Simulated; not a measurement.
**Question.** Bi2Te3 in space group R-3m (No. 166; Bi on 6c, Te on 3a, Te on 6c) is relaxed with PBE (plane waves, PAW). What lattice parameters of the conventional cell result?

**Answer.** a = 4.448 Å, c = 31.948 Å.

**Question.** Give the free coordinates with the occupied sites.

**Answer.** In one choice of origin and axes:

```
atom  site  symmetry       x       y       z
----  ----  --------  ------  ------  ------
Bi      6c        3m  0.0000  0.0000  0.3976
Te      3a       -3m  0.0000  0.0000  0.0000
Te      6c        3m  0.0000  0.0000  0.2152
```

**Question.** Is it a metal or does it have a gap at this level?

**Answer.** A gap of 0.50 eV, direct.

Measured, for comparison: a (Å) 4.386 [temperature not stated; as given in Xin Luo, Michael B. Sullivan, Su Ying Quek, Physical Review B (2012), arXiv:1308.1523] against 4.448; c (Å) 30.497 [temperature not stated; as given in Xin Luo, Michael B. Sullivan, Su Ying Quek, Physical Review B (2012), arXiv:1308.1523] against 31.948. The calculation is for a static lattice.

The cell was relaxed with PBE under the symmetry of its start. A crystal of weakly bound layers computed without a dispersion correction: the cell and the soft elastic constants depend strongly on that. Spin–orbit coupling is left out wherever it is not named.

Potentials: the later of the program's two PAW sets.
